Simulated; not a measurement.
# Lattice thermal conductivity of AlP (zinc blende, F-43m)

Method: a three-phonon Boltzmann calculation with natural isotopes; LDA functional, plane-wave PAW; third-order constants from a 54-atom supercell out to 5.0 Å, harmonic mesh 6×6×6, k mesh 6×6×6, scattering mesh 17×17×17. Dynamical quadrupoles are not included, which affects long acoustic waves in this non-centrosymmetric crystal.

```json
[
 {"T (K)": "150", "κ (W/m/K)": "240", "κ, relaxation time": "240", "coherences (mean)": "0.0099"},
 {"T (K)": "200", "κ (W/m/K)": "150", "κ, relaxation time": "150", "coherences (mean)": "0.018"},
 {"T (K)": "250", "κ (W/m/K)": "110", "κ, relaxation time": "110", "coherences (mean)": "0.025"},
 {"T (K)": "300", "κ (W/m/K)": "88", "κ, relaxation time": "85", "coherences (mean)": "0.032"},
 {"T (K)": "400", "κ (W/m/K)": "63", "κ, relaxation time": "60", "coherences (mean)": "0.045"},
 {"T (K)": "500", "κ (W/m/K)": "49", "κ, relaxation time": "47", "coherences (mean)": "0.057"},
 {"T (K)": "600", "κ (W/m/K)": "40", "κ, relaxation time": "39", "coherences (mean)": "0.067"},
 {"T (K)": "800", "κ (W/m/K)": "30", "κ, relaxation time": "29", "coherences (mean)": "0.087"},
 {"T (K)": "1000", "κ (W/m/K)": "24", "κ, relaxation time": "23", "coherences (mean)": "0.10"}
]
```

| Quantity | Value |
|---|---|
| mean free path below which half of κ is carried at 300 K | 210 nm |
| highest phonon frequency | 14.8 THz |
| exponent n of κ ∝ T⁻ⁿ above 300 K | 1.07 |

Computed at 300 K against measurement: lattice thermal conductivity 88 computed, 90 measured W/(m K) (-3 %; Cormac Toher, Corey Oses, Jose J. Plata et al., Physical Review Materials (2017), arXiv:1611.05714).  

The result is for a perfect infinite crystal and omits four-phonon processes.

Whether this phase is the stable one at each condition was not tested.
